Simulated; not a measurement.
# PHS₂ (singlet): correlated methods under varied settings at a displaced geometry (v2)

Aim: run PHS₂ (singlet) at one geometry under a spread of methods and options, and see what each costs and gives.

Method: the settings change from run to run; program: unnamed code, Gaussian basis.

8 further runs of the same task are left out: 3 that didn't finish, 5 set aside as unsound or not needed.

### Step 1. What is computed

The geometry is a PBE0/def2-TZVP stationary point (not a proven minimum) with its atoms shifted at random (size 0.100 Å).

4 atoms, charge 0, spin multiplicity 1.

Atoms are counted from 1 here; the program's logs count them from 0.

Bond lengths: S1–P2 2.096 Å, S1–H4 1.300 Å, P2–S3 1.940 Å. Angles: P2–S1–H4 96.3°, S1–P2–S3 105.9°.

### Step 2. BCCD(T) on RHF/6-31G

The input, in.yaml:

```yaml
crystal:
  periodic: [false, false, false]
  atoms:
    - {symbol: S, position_ang: [0.082631, -0.393369, 1.616590]}
    - {symbol: P, position_ang: [-0.082243, 0.808148, -0.092960]}
    - {symbol: S, position_ang: [-0.005623, -0.405514, -1.604669]}
    - {symbol: H, position_ang: [0.077486, 0.580207, 2.477427]}
basis:
  gaussian: {orbitals: 6-31G}
magnetization: {spin_polarized: false}
correlation: {method: bccd_t, electrons: valence}
accuracy: high
output: {forces: true}
```

The run is started by

```sh
$ dft run in.yaml --threads 1 --pin off --events-out ev --progress --plain --max-ram 2393MiB
```

What it wrote:

```text
Functional definition: HF
  name "HF"
  cite "Fock, Z. Phys. 61, 126 (1930) doi:10.1007/BF01340294"
  parent pbe
  exchange = exact_x
  correlation = 0
882 factors; integrals over basis functions are off by at most 3.0e-9 eV
mean field evaluation 1: about -30915.6297 eV, gradient 2.1e1 eV
mean field evaluation 2: about -30915.6383 eV, gradient 2.1e1 eV
mean field evaluation 4: about -30917.4858 eV, gradient 1.8e0 eV
mean field evaluation 8: about -30917.5211 eV, gradient 3.8e-2 eV
mean field evaluation 16: about -30915.6297 eV, gradient 2.1e1 eV
mean field -30917.52084066 eV, -1136.1979342460 hartree, gradient 2.3e-8 eV, S^2 0.000000; 0 other end points of the search recorded, 0 dependent functions left out; unrestricted orbitals would lower it
15 core orbitals not correlated: weight in the atoms' cores, before any rotation towards them, 1.000 or more for the frozen orbitals, at most 0.000 for the correlated occupied ones
reference -30917.52084066 eV, -1136.1979342460 hartree; 9, 9 occupied and 17, 17 virtual orbitals, 882 factors
second order -4.71126092 eV of doubles, -0.00000000 eV of singles
cycle   1  -4.92899795 eV  change   -2.2e-1 eV  update   1.0e-1
cycle   2  -5.12192524 eV  change   -1.9e-1 eV  update   4.0e-2
cycle   3  -5.19911641 eV  change   -7.7e-2 eV  update   2.2e-2
cycle   4  -5.20002118 eV  change   -9.0e-4 eV  update   7.0e-3
cycle   5  -5.19555879 eV  change    4.5e-3 eV  update   2.7e-3
cycle   6  -5.19499084 eV  change    5.7e-4 eV  update   8.0e-4
cycle   7  -5.19448625 eV  change    5.0e-4 eV  update   3.0e-4
cycle   8  -5.19439605 eV  change    9.0e-5 eV  update   1.1e-4
cycle   9  -5.19439763 eV  change   -1.6e-6 eV  update   5.3e-5
cycle  10  -5.19438018 eV  change    1.7e-5 eV  update   2.5e-5
cycle  11  -5.19437581 eV  change    4.4e-6 eV  update   1.1e-5
cycle  12  -5.19437569 eV  change    1.2e-7 eV  update   4.6e-6
cycle  13  -5.19437671 eV  change   -1.0e-6 eV  update   2.5e-6
cycle  14  -5.19437671 eV  change   -2.7e-9 eV  update   1.5e-6
cycle  15  -5.19437563 eV  change    1.1e-6 eV  update   7.1e-7
cycle  16  -5.19437569 eV  change   -6.7e-8 eV  update   2.8e-7
cycle  17  -5.19437592 eV  change   -2.3e-7 eV  update   1.3e-7
cycle  18  -5.19437603 eV  change   -1.1e-7 eV  update   6.2e-8
cycle  19  -5.19437606 eV  change   -3.4e-8 eV  update   3.3e-8
cycle  20  -5.19437522 eV  change    8.4e-7 eV  update   1.9e-7
cycle  21  -5.19437515 eV  change    7.5e-8 eV  update   7.5e-8
cycle  22  -5.19437506 eV  change    8.7e-8 eV  update   3.2e-8
cycle  23  -5.19437506 eV  change   -3.8e-9 eV  update   1.1e-8
cycle  24  -5.19437506 eV  change  -5.2e-10 eV  update   3.5e-9
cycle  25  -5.19437506 eV  change    1.5e-9 eV  update   1.6e-9
perturbative correction -0.21847679 eV, -0.0080288741 hartree
the calculation of the forces begins
Total energy: -30922.93369252 eV, -1136.3968528828 hartree
Atom 0 at     0.082631    -0.393369     1.616590 Å, force     0.267752    -3.265636     1.213231 eV/Å
Atom 1 at    -0.082243     0.808148    -0.092960 Å, force    -0.363198     4.022739     0.425472 eV/Å
Atom 2 at    -0.005623    -0.405514    -1.604669 Å, force     0.118415    -2.396376    -3.385959 eV/Å
Atom 3 at     0.077486     0.580207     2.477427 Å, force    -0.022969     1.639273     1.747257 eV/Å
Dipole moment:    -0.010328     0.354380     0.390165 e Å
```

Wall time 3.7 s (1 thread of Arm Neoverse V2, shared host).

From the report: correlation -5.4129 eV; largest double amplitude 0.11.

### Step 3. CCSDT(Q)/B on RHF/STO-3G

in.yaml, as its differences from that of step 2:

```diff
@@ -8,6 +8,5 @@
 basis:
-  gaussian: {orbitals: 6-31G}
+  gaussian: {orbitals: STO-3G}
 magnetization: {spin_polarized: false}
-correlation: {method: bccd_t, electrons: valence}
-accuracy: high
-output: {forces: true}
+correlation: {method: ccsdt_q_b, electrons: outside_noble_gas}
+scf: {lower_state_search: light}
```

Same command.

What it wrote:

```text
Functional definition: HF
  name "HF"
  cite "Fock, Z. Phys. 61, 126 (1930) doi:10.1007/BF01340294"
  parent pbe
  exchange = exact_x
  correlation = 0
487 factors; integrals over basis functions are off by at most 2.9e-8 eV
mean field evaluation 1: about -30576.9734 eV, gradient 2.6e1 eV
mean field evaluation 2: about -30577.0082 eV, gradient 2.6e1 eV
mean field evaluation 4: about -30580.3855 eV, gradient 1.4e0 eV
mean field evaluation 8: about -30580.4185 eV, gradient 2.1e-4 eV
mean field evaluation 16: about -30580.3745 eV, gradient 2.7e-1 eV
mean field evaluation 32: about -30570.3805 eV, gradient 1.3e1 eV
mean field -30580.41721194 eV, -1123.8096043875 hartree, gradient 7.3e-6 eV, S^2 0.000000; 1 other end points of the search recorded, 0 dependent functions left out; unrestricted orbitals would lower it
15 core orbitals not correlated: weight in the atoms' cores, before any rotation towards them, 1.000 or more for the frozen orbitals, at most 0.000 for the correlated occupied ones
reference -30580.41721194 eV, -1123.8096043875 hartree; 9, 9 occupied and 4, 4 virtual orbitals, 487 factors
second order -3.04419625 eV of doubles, -0.00000000 eV of singles
cycle   1  -3.31426936 eV  change   -2.7e-1 eV  update   1.0e-1
cycle   2  -3.55306381 eV  change   -2.4e-1 eV  update   5.3e-2
cycle   3  -3.72206244 eV  change   -1.7e-1 eV  update   2.7e-2
cycle   4  -3.73314569 eV  change   -1.1e-2 eV  update   8.5e-3
cycle   5  -3.73237286 eV  change    7.7e-4 eV  update   4.6e-3
cycle   6  -3.73389092 eV  change   -1.5e-3 eV  update   1.3e-3
cycle   7  -3.73373613 eV  change    1.5e-4 eV  update   6.7e-4
cycle   8  -3.73374295 eV  change   -6.8e-6 eV  update   3.8e-4
cycle   9  -3.73400910 eV  change   -2.7e-4 eV  update   1.7e-4
cycle  10  -3.73402306 eV  change   -1.4e-5 eV  update   6.9e-5
cycle  11  -3.73402439 eV  change   -1.3e-6 eV  update   3.2e-5
cycle  12  -3.73402949 eV  change   -5.1e-6 eV  update   1.6e-5
cycle  13  -3.73403708 eV  change   -7.6e-6 eV  update   8.7e-6
cycle  14  -3.73404354 eV  change   -6.5e-6 eV  update   4.9e-6
cycle  15  -3.73404530 eV  change   -1.8e-6 eV  update   3.1e-6
cycle  16  -3.73404462 eV  change    6.8e-7 eV  update   2.0e-6
cycle  17  -3.73404303 eV  change    1.6e-6 eV  update   1.1e-6
perturbative correction -0.01624092 eV, -0.0005968427 hartree
Total energy: -30584.16749589 eV, -1123.9474247807 hartree
```

It took 0.48 s on 1 thread of Arm Neoverse V2, shared host.

From the report: correlation -3.7503 eV; T1 0.016; largest double amplitude 0.20.

### Step 4. HF/cc-pVDZ

in.yaml, as its differences from that of step 3:

```diff
@@ -8,5 +8,6 @@
 basis:
-  gaussian: {orbitals: STO-3G}
-magnetization: {spin_polarized: false}
-correlation: {method: ccsdt_q_b, electrons: outside_noble_gas}
+  gaussian: {orbitals: cc-pVDZ}
+magnetization: {spin_polarized: true, initial_magnetization: 0}
+hamiltonian: {xc: hf}
 scf: {lower_state_search: light}
+output: {orbitals: {seedname: orbitals}}
```

The command is unchanged.

What it wrote:

```text
Functional definition: HF
  name "HF"
  cite "Fock, Z. Phys. 61, 126 (1930) doi:10.1007/BF01340294"
  parent pbe
  exchange = exact_x
  correlation = 0
626 factors; integrals over basis functions are off by at most 9.4e-4 eV
mean field evaluation 1: about -30921.2844 eV, gradient 1.4e1 eV
mean field evaluation 2: about -30921.3220 eV, gradient 1.4e1 eV
mean field evaluation 4: about -30922.9126 eV, gradient 1.6e0 eV
mean field evaluation 8: about -30922.9584 eV, gradient 1.9e-1 eV
mean field evaluation 16: about -30922.9753 eV, gradient 6.6e-1 eV
mean field evaluation 32: about -30922.9426 eV, gradient 4.3e-1 eV
mean field evaluation 64: about -30922.7920 eV, gradient 1.0e0 eV
mean field evaluation 96: about -30922.1981 eV, gradient 1.0e1 eV
mean field -30922.98782104 eV, -1136.3988420693 hartree, gradient 2.5e-5 eV, S^2 0.238944; 3 other end points of the search recorded, 0 dependent functions left out
reference -30922.98782104 eV, -1136.3988420693 hartree; 24, 24 occupied and 35, 35 virtual orbitals, 626 factors
Total energy: -30922.98782104 eV, -1136.3988420693 hartree
```

Wall time 2.6 s (1 thread of Arm Neoverse V2, shared host).

From the report: ⟨S²⟩ of the determinant 0.239 (pure singlet: 0.00).

### Step 5. CCSD on UHF/cc-pVDZ

in.yaml, as its differences from that of step 4:

```diff
@@ -10,4 +10,3 @@
 magnetization: {spin_polarized: true, initial_magnetization: 0}
-hamiltonian: {xc: hf}
-scf: {lower_state_search: light}
-output: {orbitals: {seedname: orbitals}}
+correlation: {method: ccsd, electrons: valence}
+scf: {omitted_lower_state_checks: [cluster_reference]}
```

Same command.

What it wrote:

```text
Functional definition: HF
  name "HF"
  cite "Fock, Z. Phys. 61, 126 (1930) doi:10.1007/BF01340294"
  parent pbe
  exchange = exact_x
  correlation = 0
these checks for a lower state are left out or cut short: cluster_reference
626 factors; integrals over basis functions are off by at most 9.4e-4 eV
mean field evaluation 1: about -30921.2844 eV, gradient 1.4e1 eV
mean field evaluation 2: about -30921.3220 eV, gradient 1.4e1 eV
mean field evaluation 4: about -30922.9126 eV, gradient 1.6e0 eV
mean field evaluation 8: about -30922.9584 eV, gradient 1.9e-1 eV
mean field evaluation 16: about -30922.9753 eV, gradient 6.6e-1 eV
mean field evaluation 32: about -30922.9854 eV, gradient 1.6e-1 eV
mean field -30922.98782104 eV, -1136.3988420693 hartree, gradient 1.8e-6 eV, S^2 0.238944; 5 other end points of the search recorded, 0 dependent functions left out
15 core orbitals not correlated: weight in the atoms' cores, before any rotation towards them, 1.000 or more for the frozen orbitals, at most 0.000 for the correlated occupied ones
reference -30922.98782104 eV, -1136.3988420693 hartree; 9, 9 occupied and 35, 35 virtual orbitals, 626 factors
second order -9.89180284 eV of doubles, -0.00000000 eV of singles
cycle   1  -10.51345839 eV  change   -6.2e-1 eV  update   1.1e-1
cycle   2  -10.89810861 eV  change   -3.8e-1 eV  update   4.8e-2
cycle   3  -11.03574765 eV  change   -1.4e-1 eV  update   3.8e-2
cycle   4  -11.07521520 eV  change   -3.9e-2 eV  update   2.4e-2
cycle   5  -11.09036975 eV  change   -1.5e-2 eV  update   1.1e-2
cycle   6  -11.09515145 eV  change   -4.8e-3 eV  update   4.5e-3
cycle   7  -11.09928861 eV  change   -4.1e-3 eV  update   2.0e-3
cycle   8  -11.09972832 eV  change   -4.4e-4 eV  update   1.0e-3
cycle   9  -11.09967626 eV  change    5.2e-5 eV  update   3.7e-4
cycle  10  -11.09985433 eV  change   -1.8e-4 eV  update   1.4e-4
cycle  11  -11.09984871 eV  change    5.6e-6 eV  update   5.6e-5
cycle  12  -11.09987022 eV  change   -2.2e-5 eV  update   2.9e-5
cycle  13  -11.09986918 eV  change    1.0e-6 eV  update   1.5e-5
Total energy: -30934.08769022 eV, -1136.8067547378 hartree
Checks for a lower state left out: cluster_reference
```

It took 3.9 s on 1 thread of Arm Neoverse V2, shared host.

From the report: ⟨S²⟩ of the determinant 0.239 (pure singlet: 0.00); correlation -11.0999 eV; T1 0.047; largest double amplitude 0.08.

### Step 6. CCSDT(Q)/B on UHF/STO-3G

in.yaml, as its differences from that of step 5:

```diff
@@ -8,5 +8,4 @@
 basis:
-  gaussian: {orbitals: cc-pVDZ}
+  gaussian: {orbitals: STO-3G}
 magnetization: {spin_polarized: true, initial_magnetization: 0}
-correlation: {method: ccsd, electrons: valence}
-scf: {omitted_lower_state_checks: [cluster_reference]}
+correlation: {method: ccsdt_q_b, electrons: outside_noble_gas}
```

The command is unchanged.

What it wrote:

```text
Functional definition: HF
  name "HF"
  cite "Fock, Z. Phys. 61, 126 (1930) doi:10.1007/BF01340294"
  parent pbe
  exchange = exact_x
  correlation = 0
487 factors; integrals over basis functions are off by at most 2.9e-8 eV
mean field evaluation 1: about -30576.9734 eV, gradient 1.8e1 eV
mean field evaluation 2: about -30577.0082 eV, gradient 1.8e1 eV
mean field evaluation 4: about -30580.3855 eV, gradient 1.0e0 eV
mean field evaluation 8: about -30580.4172 eV, gradient 9.8e-3 eV
mean field evaluation 16: about -30581.0167 eV, gradient 1.6e-2 eV
mean field evaluation 32: about -30576.9736 eV, gradient 1.8e1 eV
mean field evaluation 64: about -30579.8492 eV, gradient 6.3e0 eV
mean field evaluation 96: about -30580.9966 eV, gradient 7.5e-1 eV
mean field evaluation 128: about -30578.5716 eV, gradient 4.4e0 eV
mean field evaluation 160: about -30573.1824 eV, gradient 1.0e1 eV
mean field evaluation 192: about -30574.5381 eV, gradient 1.2e0 eV
mean field evaluation 224: about -30576.6989 eV, gradient 6.9e0 eV
mean field evaluation 256: about -30580.3661 eV, gradient 1.9e-2 eV
mean field -30581.01675689 eV, -1123.8316372582 hartree, gradient 2.3e-6 eV, S^2 0.657835; 10 other end points of the search recorded, 0 dependent functions left out
determinant -30581.01675689 eV, -1123.8316372582 hartree, with singles and doubles -30583.97071574 eV, -1123.9401932434 hartree
determinant -30580.36334658 eV, -1123.8076248720 hartree, with singles and doubles -30582.45345058 eV, -1123.8844347775 hartree
determinant -30580.41721194 eV, -1123.8096043875 hartree, with singles and doubles -30584.01886930 eV, -1123.9419628544 hartree
15 core orbitals not correlated: weight in the atoms' cores, before any rotation towards them, 1.000 or more for the frozen orbitals, at most 0.000 for the correlated occupied ones
reference -30581.01675689 eV, -1123.8316372582 hartree; 9, 9 occupied and 4, 4 virtual orbitals, 487 factors
second order -1.73443265 eV of doubles, -0.00000000 eV of singles
cycle   1  -2.10828363 eV  change   -3.7e-1 eV  update   9.6e-2
cycle   2  -2.47858590 eV  change   -3.7e-1 eV  update   6.5e-2
cycle   3  -2.70281788 eV  change   -2.2e-1 eV  update   5.3e-2
cycle   4  -2.94369567 eV  change   -2.4e-1 eV  update   3.9e-2
cycle   5  -3.03546359 eV  change   -9.2e-2 eV  update   2.3e-2
cycle   6  -3.09418542 eV  change   -5.9e-2 eV  update   1.4e-2
cycle   7  -3.13938409 eV  change   -4.5e-2 eV  update   6.6e-3
cycle   8  -3.13506041 eV  change    4.3e-3 eV  update   3.3e-3
cycle   9  -3.13269105 eV  change    2.4e-3 eV  update   1.4e-3
cycle  10  -3.13505570 eV  change   -2.4e-3 eV  update   6.7e-4
cycle  11  -3.13421028 eV  change    8.5e-4 eV  update   3.6e-4
cycle  12  -3.13403344 eV  change    1.8e-4 eV  update   1.7e-4
cycle  13  -3.13424792 eV  change   -2.1e-4 eV  update   8.0e-5
cycle  14  -3.13435487 eV  change   -1.1e-4 eV  update   4.1e-5
cycle  15  -3.13438247 eV  change   -2.8e-5 eV  update   2.3e-5
cycle  16  -3.13439367 eV  change   -1.1e-5 eV  update   1.2e-5
cycle  17  -3.13438332 eV  change    1.0e-5 eV  update   7.3e-6
cycle  18  -3.13438784 eV  change   -4.5e-6 eV  update   5.0e-6
cycle  19  -3.13439132 eV  change   -3.5e-6 eV  update   3.4e-6
cycle  20  -3.13439270 eV  change   -1.4e-6 eV  update   2.2e-6
perturbative correction -0.01889838 eV, -0.0006945028 hartree
Total energy: -30584.17004797 eV, -1123.9475185680 hartree
```

It took 2.4 s on 1 thread of Arm Neoverse V2, shared host.

From the report: ⟨S²⟩ of the determinant 0.658 (pure singlet: 0.00); correlation -3.1533 eV; T1 0.084; largest double amplitude 0.27. The determinant is far from a pure spin state, so its energy mixes those of several spin states (harmless only where they are near-degenerate, as at dissociation).

### Step 7. BCCD(T)/6-31G*

in.yaml, as its differences from that of step 6:

```diff
@@ -8,4 +8,6 @@
 basis:
-  gaussian: {orbitals: STO-3G}
+  gaussian: {orbitals: "6-31G*"}
 magnetization: {spin_polarized: true, initial_magnetization: 0}
-correlation: {method: ccsdt_q_b, electrons: outside_noble_gas}
+hamiltonian: {xc: {name: PBE}}
+correlation: {method: bccd_t, electrons: outside_noble_gas, diis_vectors: 4}
+output: {forces: true}
```

The command is unchanged.

What it wrote:

```text
Functional definition: PBE
  name "PBE"
  cite "Perdew, Burke & Ernzerhof, Phys. Rev. Lett. 77, 3865 (1996) doi:10.1103/PhysRevLett.77.3865"
  parent pbe
  parameter kappa = 0.804
  parameter beta = 0.06672455060314922
  exchange = pbe_x(kappa = kappa, mu = beta*pi^2/3)
  correlation = pbe_c(beta = beta)
532 factors; integrals over basis functions are off by at most 7.6e-4 eV
mean field evaluation 1: about -30959.9570 eV, gradient 1.4e1 eV
mean field evaluation 2: about -30959.9461 eV, gradient 1.4e1 eV
mean field evaluation 4: about -30960.3879 eV, gradient 1.1e1 eV
mean field evaluation 8: about -30961.2497 eV, gradient 6.3e-2 eV
mean field evaluation 16: about -30961.2497 eV, gradient 7.1e-6 eV
mean field -30961.24972245 eV, -1137.8049410111 hartree, gradient 7.1e-6 eV, S^2 0.000000; 1 other end points of the search recorded, 0 dependent functions left out
15 core orbitals not correlated: weight in the atoms' cores, before any rotation towards them, 1.000 or more for the frozen orbitals, at most 0.000 for the correlated occupied ones
reference -30920.22417730 eV, -1136.2972800351 hartree; 9, 9 occupied and 35, 35 virtual orbitals, 532 factors
second order -10.20888582 eV of doubles, -0.45951102 eV of singles
cycle   1  -10.50547445 eV  change    1.4e-1 eV  update   1.4e-1
cycle   2  -10.86491446 eV  change   -3.6e-1 eV  update   6.7e-2
cycle   3  -10.98704746 eV  change   -1.2e-1 eV  update   2.0e-2
cycle   4  -11.01454920 eV  change   -2.8e-2 eV  update   8.9e-3
cycle   5  -11.01650779 eV  change   -2.0e-3 eV  update   6.1e-3
cycle   6  -11.01706396 eV  change   -5.6e-4 eV  update   2.7e-3
cycle   7  -11.01371778 eV  change    3.3e-3 eV  update   1.3e-3
cycle   8  -11.01446942 eV  change   -7.5e-4 eV  update   4.2e-4
cycle   9  -11.01440841 eV  change    6.1e-5 eV  update   1.6e-4
cycle  10  -11.01449474 eV  change   -8.6e-5 eV  update   6.7e-5
cycle  11  -11.01455023 eV  change   -5.5e-5 eV  update   3.4e-5
cycle  12  -11.01457556 eV  change   -2.5e-5 eV  update   1.4e-5
cycle  13  -11.01457526 eV  change    3.0e-7 eV  update   6.7e-6
cycle  14  -11.01458065 eV  change   -5.4e-6 eV  update   3.6e-6
cycle  15  -11.01457760 eV  change    3.0e-6 eV  update   2.3e-6
cycle  16  -11.01457814 eV  change   -5.4e-7 eV  update   1.6e-6
cycle  17  -11.01457758 eV  change    5.6e-7 eV  update   9.6e-7
cycle  18  -11.01457751 eV  change    7.3e-8 eV  update   4.5e-7
perturbative correction -0.50457372 eV, -0.0185427423 hartree
the calculation of the forces begins
Total energy: -30931.74332853 eV, -1136.7206010349 hartree
Atom 0 at     0.082631    -0.393369     1.616590 Å, force     0.065796    -1.416723    -0.644261 eV/Å
Atom 1 at    -0.082243     0.808148    -0.092960 Å, force    -0.004216     0.229839    -0.248221 eV/Å
Atom 2 at    -0.005623    -0.405514    -1.604669 Å, force    -0.023274    -0.023158    -0.154881 eV/Å
Atom 3 at     0.077486     0.580207     2.477427 Å, force    -0.038305     1.210043     1.047363 eV/Å
Dipole moment:    -0.007325     0.296901     0.381352 e Å
```

Wall time 17 s (1 thread of Arm Neoverse V2, shared host); peak memory 0.27 GiB.

From the report: ⟨S²⟩ of the determinant 0.000 (pure singlet: 0.00); correlation -11.5192 eV; largest double amplitude 0.09.

(Continued in part 2 of 2.)
